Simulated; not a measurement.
A calculation on 2H WS2 returned lattice constant a 3.172 Å, lattice parameter c 12.550 Å, equilibrium volume per atom 18.22 Å³/atom.

For reference: lattice constant a 3.153 Å (measured, 300 K, no zero-point or thermal correction; as tabulated in arXiv:1605.07067); lattice parameter c 12.323 Å (measured, 300 K, no zero-point or thermal correction; as tabulated in arXiv:1605.07067).

Task: Which level of theory produced these numbers?
A) r²SCAN-D4
B) rVV10
C) PBEsol
D) r²SCAN+SOC

Result: A, r²SCAN-D4

The others give: r²SCAN+SOC 3.181 Å, 13.071 Å, 19.09 Å³/atom; PBEsol 3.146 Å, 12.694 Å, 18.14 Å³/atom; rVV10 3.214 Å, 12.480 Å, 18.60 Å³/atom.

Unless a cell is named, each level is at its own relaxed cell (PBEsol 18.13, r²SCAN+SOC 19.09, r²SCAN-D4 18.22, rVV10 18.60 Å³/atom).

The crystal itself was run without spin with PBEsol; a magnetic state was not tried in these runs.

Caveats: for a layered or molecular solid the relaxed cell lies over 5 % above the published volume, where the minimum can be shallow (r²SCAN+SOC, rVV10); the cell comes from a level without a dispersion term, which matters for the spacing of layers, chains or molecules (r²SCAN+SOC, PBEsol). The program's density-functional and Hartree–Fock values are scalar-relativistic unless marked +SOC, with PAW data made under PBE.
